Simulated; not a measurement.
**PNH₂ (quintet): one geometry, many settings**

What do other methods and options give for PNH₂ (quintet) at this geometry, and how long do they take?

Method: the settings change from run to run; program: unnamed code, Gaussian basis.

25 further runs of the same task are left out: 1 for a mislabelled method, 8 that didn't finish, 16 set aside as unsound or not needed.

**1. The system**

The geometry is a PBE0/def2-TZVP stationary point (not a proven minimum) of the parent state, kept for this charge and spin.

4 atoms, charge 0, spin multiplicity 5.

Atoms are counted from 1 here; the program's logs count them from 0.

Bond lengths: N1–P2 1.682 Å, N1–H3 1.006 Å, N1–H4 1.006 Å. Angles: P2–N1–H3 122.7°, P2–N1–H4 122.7°, H3–N1–H4 114.7°.

**2. CCSD(T)/cc-pVDZ**

in.yaml

```yaml
crystal:
  periodic: [false, false, false]
  atoms:
    - {symbol: N, position_ang: [0.000000, 0.000000, 1.085170]}
    - {symbol: P, position_ang: [0.000000, 0.000000, -0.596692]}
    - {symbol: H, position_ang: [0.000000, 0.847233, 1.628141]}
    - {symbol: H, position_ang: [0.000000, -0.847233, 1.628141]}
basis:
  gaussian: {orbitals: cc-pVDZ}
magnetization: {spin_polarized: false, initial_magnetization: 4}
hamiltonian: {xc: {name: PBE0}}
correlation: {method: ccsd_t, electrons: outside_noble_gas}
output: {forces: true}
```

Command:

```bash
> dft run in.yaml --threads 1 --pin off --events-out ev --progress --plain --max-ram 2393MiB
```

Standard output (excerpt; [...] marks lines left out):

```text
Functional definition: PBE0
  name "PBE0"
  cite "Adamo & Barone, J. Chem. Phys. 110, 6158 (1999) doi:10.1063/1.478522"
  cite "Perdew, Burke & Ernzerhof, Phys. Rev. Lett. 77, 3865 (1996) doi:10.1103/PhysRevLett.77.3865"
  parent pbe
[...]
414 factors; integrals over basis functions are off by at most 1.4e-3 eV
[...]
mean field -10797.62416630 eV, -396.8053692190 hartree, gradient 3.0e-6 eV, S^2 6.000000; 4 other end points of the search recorded, 0 dependent functions left out
[...]
6 core orbitals not correlated: weight in the atoms' cores, before any rotation towards them, 1.000 or more for the frozen orbitals, at most 0.000 for the correlated occupied ones
reference -10778.04852925 eV, -396.0859778261 hartree; 8, 4 occupied and 28, 32 virtual orbitals, 414 factors
second order -6.27362500 eV of doubles, -0.21795404 eV of singles
cycle   1  -7.00576261 eV  change   -5.1e-1 eV  update   5.4e-2
[...]
cycle  14  -7.21821494 eV  change    9.9e-8 eV  update   2.3e-7
perturbative correction -0.17751667 eV, -0.0065236173 hartree
[...]
Total energy: -10785.44426086 eV, -396.3577659498 hartree
Atom 0 at     0.000000     0.000000     1.085170 Å, force    -0.000000    -0.000000     5.266266 eV/Å
Atom 1 at     0.000000     0.000000    -0.596692 Å, force    -0.000000    -0.000000    -9.273975 eV/Å
Atom 2 at     0.000000     0.847233     1.628141 Å, force     0.000000     2.764486     2.003855 eV/Å
Atom 3 at     0.000000    -0.847233     1.628141 Å, force    -0.000000    -2.764486     2.003855 eV/Å
Dipole moment:    -0.000000    -0.000000     0.354992 e Å
```

Wall time 3.5 s (1 thread of Intel Xeon 6975P-C, shared host).

From the report: correlation -7.3957 eV; T1 0.013; largest double amplitude 0.05. The orbitals are Kohn-Sham ones, so correlation energy and T1 don't compare with those on Hartree-Fock orbitals.

**3. CCSD(T) on ROHF/cc-pVDZ**

Changes to in.yaml since step 2:

```diff
@@ -10,4 +10,3 @@
 magnetization: {spin_polarized: false, initial_magnetization: 4}
-hamiltonian: {xc: {name: PBE0}}
-correlation: {method: ccsd_t, electrons: outside_noble_gas}
+correlation: {method: ccsd_t, electrons: valence}
 output: {forces: true}
```

The command is unchanged.

Standard output (excerpt; [...] marks lines left out):

```text
Functional definition: HF
  name "HF"
  cite "Fock, Z. Phys. 61, 126 (1930) doi:10.1007/BF01340294"
  parent pbe
[...]
414 factors; integrals over basis functions are off by at most 1.4e-3 eV
[...]
mean field -10778.21761694 eV, -396.0921916843 hartree, gradient 1.3e-6 eV, S^2 6.000000; 6 other end points of the search recorded, 0 dependent functions left out
determinant -10778.21761694 eV, -396.0921916843 hartree, with singles and doubles -10785.31804740 eV, -396.3531276907 hartree
determinant -10777.26478841 eV, -396.0571758815 hartree, with singles and doubles -10784.31566799 eV, -396.3162909271 hartree
determinant -10775.67295150 eV, -395.9986769543 hartree, with singles and doubles -10782.73883640 eV, -396.2583434349 hartree
determinant -10775.48852468 eV, -395.9918993934 hartree, with singles and doubles -10782.65586269 eV, -396.2552942071 hartree
6 core orbitals not correlated: weight in the atoms' cores, before any rotation towards them, 1.000 or more for the frozen orbitals, at most 0.000 for the correlated occupied ones
reference -10778.21761694 eV, -396.0921916843 hartree; 8, 4 occupied and 28, 32 virtual orbitals, 414 factors
second order -6.14109068 eV of doubles, -0.12366036 eV of singles
cycle   1  -7.10034974 eV  change    8.1e-5 eV  update   6.8e-4
[...]
cycle   8  -7.10024747 eV  change    9.8e-7 eV  update   6.4e-7
perturbative correction -0.16999089 eV, -0.0062470500 hartree
[...]
Total energy: -10785.48785530 eV, -396.3593680162 hartree
Atom 0 at     0.000000     0.000000     1.085170 Å, force     0.000000    -0.000000     5.267534 eV/Å
Atom 1 at     0.000000     0.000000    -0.596692 Å, force    -0.000000    -0.000000    -9.271226 eV/Å
Atom 2 at     0.000000     0.847233     1.628141 Å, force    -0.000000     2.761131     2.001846 eV/Å
Atom 3 at     0.000000    -0.847233     1.628141 Å, force     0.000000    -2.761131     2.001846 eV/Å
Dipole moment:     0.000000    -0.000000     0.355513 e Å
```

Wall time 2.2 s (1 thread of Intel Xeon 6975P-C, shared host).

From the report: correlation -7.2702 eV; T1 0.016; largest double amplitude 0.05.

**4. BCCD(T) on ROHF/6-31G**

Changes to in.yaml since step 3:

```diff
@@ -8,5 +8,6 @@
 basis:
-  gaussian: {orbitals: cc-pVDZ}
+  gaussian: {orbitals: 6-31G, fitting: {mean_field: def2-universal-jkfit}}
 magnetization: {spin_polarized: false, initial_magnetization: 4}
-correlation: {method: ccsd_t, electrons: valence}
+correlation: {method: bccd_t, electrons: outside_noble_gas}
+scf: {omitted_lower_state_checks: [cluster_reference]}
 output: {forces: true}
```

Launched as before.

Standard output (excerpt; [...] marks lines left out):

```text
Functional definition: HF
  name "HF"
  cite "Fock, Z. Phys. 61, 126 (1930) doi:10.1007/BF01340294"
  parent pbe
[...]
241 factors; integrals over basis functions are off by at most 2.3e-2 eV
[...]
mean field -10776.38817191 eV, -396.0249608196 hartree, gradient 1.3e-6 eV, S^2 6.000000; 5 other end points of the search recorded, 0 dependent functions left out
6 core orbitals not correlated: weight in the atoms' cores, before any rotation towards them, 1.000 or more for the frozen orbitals, at most 0.000 for the correlated occupied ones
reference -10776.38817191 eV, -396.0249608196 hartree; 8, 4 occupied and 12, 16 virtual orbitals, 241 factors
second order -3.06773335 eV of doubles, -0.05059014 eV of singles
cycle   1  -3.46258467 eV  change   -3.4e-1 eV  update   5.1e-2
[...]
cycle  13  -3.63324899 eV  change    1.1e-6 eV  update   5.7e-7
perturbative correction -0.06065038 eV, -0.0022288605 hartree
[...]
Total energy: -10780.08207129 eV, -396.1607091178 hartree
Atom 0 at     0.000000     0.000000     1.085170 Å, force    -0.000000    -0.000000     7.937010 eV/Å
Atom 1 at     0.000000     0.000000    -0.596692 Å, force    -0.000000    -0.000000   -11.586609 eV/Å
Atom 2 at     0.000000     0.847233     1.628141 Å, force     0.000000     2.530627     1.824799 eV/Å
Atom 3 at     0.000000    -0.847233     1.628141 Å, force     0.000000    -2.530627     1.824799 eV/Å
Dipole moment:    -0.000000    -0.000000     0.672309 e Å
Checks for a lower state left out: cluster_reference
```

Run time: 0.63 s. Hardware: 1 thread of Intel Xeon 6975P-C, shared host.

From the report: correlation -3.6939 eV; largest double amplitude 0.03.

**5. NEVPT2(6,8)/6-31G***

in.yaml

```yaml
crystal:
  periodic: [false, false, false]
  atoms:
    - {symbol: N, position_ang: [0.000000, 0.000000, 1.085170]}
    - {symbol: P, position_ang: [0.000000, 0.000000, -0.596692]}
    - {symbol: H, position_ang: [0.000000, 0.847233, 1.628141]}
    - {symbol: H, position_ang: [0.000000, -0.847233, 1.628141]}
basis:
  gaussian: {orbitals: "6-31G*"}
magnetization: {spin_polarized: false, initial_magnetization: 4}
hamiltonian: {pseudopotentials: {relativity: scalar}}
correlation: {method: sc_nevpt2, electrons: all, active_space: {window: {electrons: 6, orbitals: 8}, states: [{multiplicity: 5, weights: [0.5, 1]}, {multiplicity: 7, weights: [1]}], root: 1}}
```

Same command.

Standard output (excerpt; [...] marks lines left out):

```text
Functional definition: HF
  name "HF"
  cite "Fock, Z. Phys. 61, 126 (1930) doi:10.1007/BF01340294"
  parent pbe
[...]
662 factors; integrals over basis functions are off by at most 1.4e-7 eV
[...]
mean field -10798.18847381 eV, -396.8261071376 hartree, gradient 2.2e-6 eV, S^2 6.000000; 3 other end points of the search recorded, 0 dependent functions left out
reference -10798.18847381 eV, -396.8261071376 hartree; 14, 10 occupied and 24, 28 virtual orbitals, 662 factors
state -10798.17794497 eV, -396.8257202098 hartree
state -10797.77297688 eV, -396.8108379068 hartree
state -10798.17794497 eV, -396.8257202098 hartree; corrected -10804.41419981 eV, -397.0548983481 hartree
state -10797.77297688 eV, -396.8108379068 hartree; corrected -10803.77412220 eV, -397.0313759296 hartree
state -10789.41182110 eV, -396.5035710994 hartree
state -10789.41182110 eV, -396.5035710994 hartree; corrected -10794.97534043 eV, -396.7080266637 hartree
Total energy: -10803.77412220 eV, -397.0313759296 hartree
Relativity: scalar
```

It took 3.1 s on 1 thread of Intel Xeon 6975P-C, shared host.

From the report: 136 determinants; active occupations (of the averaged states) 1.39, 1.20, 1.00, 1.00, 0.97, 0.44, 0.01, 0.00.

**6. CISD/cc-pVDZ**

in.yaml

```yaml
crystal:
  periodic: [false, false, false]
  atoms:
    - {symbol: N, position_ang: [0.000000, 0.000000, 1.085170]}
    - {symbol: P, position_ang: [0.000000, 0.000000, -0.596692]}
    - {symbol: H, position_ang: [0.000000, 0.847233, 1.628141]}
    - {symbol: H, position_ang: [0.000000, -0.847233, 1.628141]}
basis:
  gaussian: {orbitals: cc-pVDZ, point_charges: [{charge: 0.50, position_ang: [3.448, -0.366, 0.011]}]}
magnetization: {spin_polarized: false, initial_magnetization: 4}
correlation: {active_space: {ras: {orbitals: [4, 4, 28], electrons: 12, max_holes: 2, max_particles: 2}, fixed_orbitals: true}}
output: {forces: true}
```

The command is unchanged.

Standard output (excerpt; [...] marks lines left out):

```text
Functional definition: HF
  name "HF"
  cite "Fock, Z. Phys. 61, 126 (1930) doi:10.1007/BF01340294"
  parent pbe
[...]
414 factors; integrals over basis functions are off by at most 1.4e-3 eV
[...]
mean field -10778.23354689 eV, -396.0927770989 hartree, gradient 1.8e-6 eV, S^2 6.000000; 3 other end points of the search recorded, 0 dependent functions left out
reference -10778.23354689 eV, -396.0927770989 hartree; 14, 10 occupied and 28, 32 virtual orbitals, 414 factors
state -10784.85356335 eV, -396.3360582169 hartree
[...]
Total energy: -10784.85356335 eV, -396.3360582169 hartree
Atom 0 at     0.000000     0.000000     1.085170 Å, force    -0.309446     0.091893     5.869023 eV/Å
Atom 1 at     0.000000     0.000000    -0.596692 Å, force     0.220160    -0.016640    -9.414113 eV/Å
Atom 2 at     0.000000     0.847233     1.628141 Å, force     0.048191     2.425718     1.789788 eV/Å
Atom 3 at     0.000000    -0.847233     1.628141 Å, force     0.059723    -2.500116     1.839894 eV/Å
Dipole moment:    -0.103309     0.026041     0.453896 e Å
```

Wall time 7.5 s (1 thread of Intel Xeon 6975P-C, shared host).

From the report: 336,585 determinants.

**7. CASSCF(4,10)/6-31G***

in.yaml

```yaml
crystal:
  periodic: [false, false, false]
  atoms:
    - {symbol: N, position_ang: [0.000000, 0.000000, 1.085170]}
    - {symbol: P, position_ang: [0.000000, 0.000000, -0.596692]}
    - {symbol: H, position_ang: [0.000000, 0.847233, 1.628141]}
    - {symbol: H, position_ang: [0.000000, -0.847233, 1.628141]}
basis:
  gaussian: {orbitals: "6-31G*"}
magnetization: {spin_polarized: false, initial_magnetization: 4}
correlation: {active_space: {window: {electrons: 4, orbitals: 10}, states: [{multiplicity: 5, weights: [0.5, 1, 0.5, 1]}]}}
```

The command is unchanged.

Standard output:

```text
Functional definition: HF
  name "HF"
  cite "Fock, Z. Phys. 61, 126 (1930) doi:10.1007/BF01340294"
  parent pbe
  exchange = exact_x
  correlation = 0
662 factors; integrals over basis functions are off by at most 1.4e-7 eV
mean field evaluation 1: about -10776.6582 eV, gradient 1.2e1 eV
mean field evaluation 2: about -10776.7207 eV, gradient 1.2e1 eV
mean field evaluation 4: about -10777.5040 eV, gradient 2.0e0 eV
mean field evaluation 8: about -10777.5207 eV, gradient 2.1e-1 eV
mean field evaluation 16: about -10774.1296 eV, gradient 2.5e1 eV
mean field evaluation 32: about -10776.6629 eV, gradient 3.1e0 eV
mean field -10777.52221481 eV, -396.0666361273 hartree, gradient 2.5e-6 eV, S^2 6.000000; 3 other end points of the search recorded, 0 dependent functions left out
reference -10777.52221481 eV, -396.0666361273 hartree; 14, 10 occupied and 24, 28 virtual orbitals, 662 factors
state -10777.59027402 eV, -396.0691372572 hartree
state -10774.54793407 eV, -395.9573333261 hartree
state -10774.46680642 eV, -395.9543519400 hartree
state -10770.73437807 eV, -395.8171877279 hartree
Total energy: -10773.77028412 eV, -395.9287552175 hartree
```

It took 4.6 s on 1 thread of Intel Xeon 6975P-C, shared host.

From the report: 210 determinants; active occupations (of the averaged states) 1.00, 1.00, 0.99, 0.33, 0.33, 0.17, 0.17, 0.00, 0.00, 0.00.

**8. BCCD(T) on ROHF/cc-pVDZ**

Changes to in.yaml since step 7:

```diff
@@ -8,4 +8,5 @@
 basis:
-  gaussian: {orbitals: "6-31G*"}
+  gaussian: {orbitals: cc-pVDZ, point_charges: [{charge: -0.50, position_ang: [3.804, -0.535, 0.968]}]}
 magnetization: {spin_polarized: false, initial_magnetization: 4}
-correlation: {active_space: {window: {electrons: 4, orbitals: 10}, states: [{multiplicity: 5, weights: [0.5, 1, 0.5, 1]}]}}
+correlation: {method: bccd_t, electrons: all}
+scf: {lower_state_search: off}
```

Same command.

Standard output (excerpt; [...] marks lines left out):

```text
Functional definition: HF
  name "HF"
  cite "Fock, Z. Phys. 61, 126 (1930) doi:10.1007/BF01340294"
  parent pbe
[...]
414 factors; integrals over basis functions are off by at most 1.4e-3 eV
[...]
mean field -10778.30477117 eV, -396.0953945431 hartree, gradient 1.3e-6 eV, S^2 6.000000; 0 other end points of the search recorded, 0 dependent functions left out
reference -10778.30477117 eV, -396.0953945431 hartree; 14, 10 occupied and 28, 32 virtual orbitals, 414 factors
second order -6.38292697 eV of doubles, -0.12488419 eV of singles
cycle   1  -7.10236301 eV  change   -5.9e-1 eV  update   5.8e-2
[...]
cycle  13  -7.31916273 eV  change    4.8e-6 eV  update   2.1e-5
perturbative correction -0.17946711 eV, -0.0065952948 hartree
Total energy: -10785.80340101 eV, -396.3709641071 hartree
Checks for a lower state left out: stability, starts, cluster_reference, orbital_swaps, neighbouring_geometries, increment
```

Run time: 1.8 s. Hardware: 1 thread of Intel Xeon 6975P-C, shared host.

From the report: correlation -7.4986 eV; largest double amplitude 0.05.

**9. CCSDT/6-31G**

Changes to in.yaml since step 8:

```diff
@@ -8,5 +8,5 @@
 basis:
-  gaussian: {orbitals: cc-pVDZ, point_charges: [{charge: -0.50, position_ang: [3.804, -0.535, 0.968]}]}
+  gaussian: {orbitals: 6-31G}
 magnetization: {spin_polarized: false, initial_magnetization: 4}
-correlation: {method: bccd_t, electrons: all}
-scf: {lower_state_search: off}
+hamiltonian: {xc: {name: B3LYP}}
+correlation: {method: ccsdt, electrons: outside_noble_gas}
```

Same command.

Standard output (excerpt; [...] marks lines left out):

```text
Functional definition: B3LYP
  name "B3LYP"
  cite "Stephens, Devlin, Chabalowski & Frisch, J. Phys. Chem. 98, 11623 (1994) doi:10.1021/j100096a001"
  cite "Becke, Phys. Rev. A 38, 3098 (1988) doi:10.1103/PhysRevA.38.3098"
  cite "Lee, Yang & Parr, Phys. Rev. B 37, 785 (1988) doi:10.1103/PhysRevB.37.785"
  cite "Vosko, Wilk & Nusair, Can. J. Phys. 58, 1200 (1980) doi:10.1139/p80-159"
[...]
573 factors; integrals over basis functions are off by at most 1.6e-7 eV
[...]
a density is far from that of the atoms, so the factors are made again for it
589 factors; integrals over basis functions are off by at most 2.8e-8 eV
[...]
mean field -10801.63125099 eV, -396.9526268652 hartree, gradient 2.9e-6 eV, S^2 6.000000; 3 other end points of the search recorded, 0 dependent functions left out
[...]
6 core orbitals not correlated: weight in the atoms' cores, before any rotation towards them, 1.000 or more for the frozen orbitals, at most 0.000 for the correlated occupied ones
reference -10776.19066503 eV, -396.0177025754 hartree; 8, 4 occupied and 12, 16 virtual orbitals, 589 factors
second order -3.16470946 eV of doubles, -0.15382366 eV of singles
cycle   1  -3.61422764 eV  change   -3.0e-1 eV  update   5.0e-2
[...]
cycle  14  -3.85091640 eV  change    1.1e-6 eV  update   8.9e-7
Total energy: -10780.04158143 eV, -396.1592211429 hartree
```

Wall time 2.1 s (1 thread of Intel Xeon 6975P-C, shared host).

From the report: correlation -3.8509 eV; T1 0.018; largest double amplitude 0.04. The orbitals are Kohn-Sham ones, so correlation energy and T1 don't compare with those on Hartree-Fock orbitals.

**10. NEVPT2(6,7)/6-31G**

Changes to in.yaml since step 9:

```diff
@@ -10,3 +10,3 @@
 magnetization: {spin_polarized: false, initial_magnetization: 4}
-hamiltonian: {xc: {name: B3LYP}}
-correlation: {method: ccsdt, electrons: outside_noble_gas}
+correlation: {method: sc_nevpt2, electrons: valence, active_space: {window: {electrons: 6, orbitals: 7}}}
+output: {forces: true}
```

The command is unchanged.

Standard output (excerpt; [...] marks lines left out):

```text
Functional definition: HF
  name "HF"
  cite "Fock, Z. Phys. 61, 126 (1930) doi:10.1007/BF01340294"
  parent pbe
[...]
336 factors; integrals over basis functions are off by at most 2.4e-4 eV
[...]
mean field -10776.38890389 eV, -396.0249877190 hartree, gradient 9.1e-6 eV, S^2 6.000000; 5 other end points of the search recorded, 0 dependent functions left out
reference -10776.38890389 eV, -396.0249877190 hartree; 14, 10 occupied and 12, 16 virtual orbitals, 336 factors
state -10777.03130326 eV, -396.0485954606 hartree
state -10777.03130326 eV, -396.0485954606 hartree; corrected -10779.53222984 eV, -396.1405028173 hartree
state -10776.91028920 eV, -396.0441482761 hartree
state -10776.91028920 eV, -396.0441482761 hartree; corrected -10779.48067932 eV, -396.1386083704 hartree
state -10777.03130326 eV, -396.0485954606 hartree; corrected -10779.53222984 eV, -396.1405028173 hartree
[...]
WARN: the results are in doubt because the forces break the atoms' symmetry
Total energy: -10779.53222984 eV, -396.1405028173 hartree
Atom 0 at     0.000000     0.000000     1.085170 Å, force    -0.000000    -0.162272     8.038474 eV/Å
Atom 1 at     0.000000     0.000000    -0.596692 Å, force     0.000000    -0.006245   -11.594116 eV/Å
Atom 2 at     0.000000     0.847233     1.628141 Å, force     0.000000     2.538687     1.838019 eV/Å
Atom 3 at     0.000000    -0.847233     1.628141 Å, force     0.000000    -2.370169     1.717623 eV/Å
Dipole moment:    -0.000000     0.018122     0.717716 e Å
In doubt: the forces break the atoms' symmetry
```

It took 1.5 s on 1 thread of Intel Xeon 6975P-C, shared host.

From the report: 75 determinants; active occupations 1.98, 1.00, 1.00, 1.00, 1.00, 0.02, 0.00. The program marks this result as in doubt; its last lines say why.

**11. All runs side by side**

Where basis and cores are those of an earlier UCCSDT(Q)/cc-pVDZ run (-10785.5221 eV), and the state is the same kind, the miss against it is given. † marks a result that the program doubts.

| level | correlated | functions | energy (eV) | from UCCSDT(Q) (meV) | time |
| --- | --- | --- | --- | --- | --- |
| CCSD(T)/cc-pVDZ (on PBE0 orbitals) | outside noble gas | 42 | -10785.4443 | 77.8 | 3.5 s |
| CCSD(T) on ROHF/cc-pVDZ | valence | 42 | -10785.4879 | 34.2 | 2.2 s |
| BCCD(T) on ROHF/6-31G | outside noble gas | 26 | -10780.0821 |  | 0.63 s |
| NEVPT2(6,8)/6-31G* (excited root 1 of an average, relativity set) | all | 38 | -10803.7741 |  | 3.1 s |
| CISD/cc-pVDZ (beside a point charge) | valence | 42 | -10784.8536 |  | 7.5 s |
| CASSCF(4,10)/6-31G* (mean of several states) |  | 38 | -10773.7703 |  | 4.6 s |
| BCCD(T) on ROHF/cc-pVDZ (beside a point charge) | all | 42 | -10785.8034 |  | 1.8 s |
| CCSDT/6-31G (on B3LYP orbitals) | outside noble gas | 26 | -10780.0416 |  | 2.1 s |
| NEVPT2(6,7)/6-31G † | valence | 26 | -10779.5322 |  | 1.5 s |

**12. What came out**

```
quantity                                        value
    runs                                            9
quickest                BCCD(T) on ROHF/6-31G, 0.63 s
 slowest  CISD/cc-pVDZ (beside a point charge), 7.5 s
```

**Reading.** Total energies in different bases, with other cores or another treatment of relativity can't be set against each other. CISD/cc-pVDZ (beside a point charge) took 12 times as long as BCCD(T) on ROHF/6-31G; the jobs differ in more than the method. Among the correlated runs with a miss given, it spans +34 to +78 meV. Cores frozen from Kohn-Sham orbitals shift the total energy.
